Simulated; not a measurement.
**Question.** MnF$_{2}$ (rutile, P4_2/mnm) is relaxed with HSE06 (plane waves, PAW). What lattice parameters of the conventional cell result?

**Answer.** a = 4.903 Å, c = 3.307 Å.

These are the values of the symmetrised cell.

**Question.** Give the free coordinates with the occupied sites.

**Answer.** In one choice of origin and axes:

```json
[
 {"atom": "Mn", "site": "2a", "symmetry": "m.mm", "x": "0.0000", "y": "0.0000", "z": "0.0000"},
 {"atom": "F", "site": "4g", "symmetry": "m.2m", "x": "0.1953", "y": "0.1953", "z": "0.5000"}
]
```

**Question.** Is it a metal or does it have a gap at this level?

**Answer.** A gap of 4.81 eV, indirect.

Measured, for comparison: gap (eV) 9.90 [the source doubts the polymorph; temperature not stated; as given in Protik Das, Timur Bazhirov, Journal of Physics Conference Series (2019), arXiv:1808.05325] against 4.81; a (Å) 4.874 [temperature not stated; as given in Cinthia Antunes Corrêa, Karel Výborný, Physical review. B. (2018), arXiv:1805.11339] against 4.903; c (Å) 3.311 [temperature not stated; as given in Cinthia Antunes Corrêa, Karel Výborný, Physical review. B. (2018), arXiv:1805.11339] against 3.307. The calculation is for a static lattice.

The cell was relaxed with HSE06 under the symmetry of its start, as lowered by the spin order. Magnetic state: antiferromagnetic, chosen from 5 collinear starts compared on coarse meshes with r²SCAN (ties went to the first, and starts can fall back to one state), not a proven ground state. Other orbital occupations within this spin state were not tried. The hybrid was solved on a coarse mesh, the path and, where they were found, the r²SCAN edge points; its band edges are the extreme levels among these.

Potentials: the later of the program's two PAW sets.
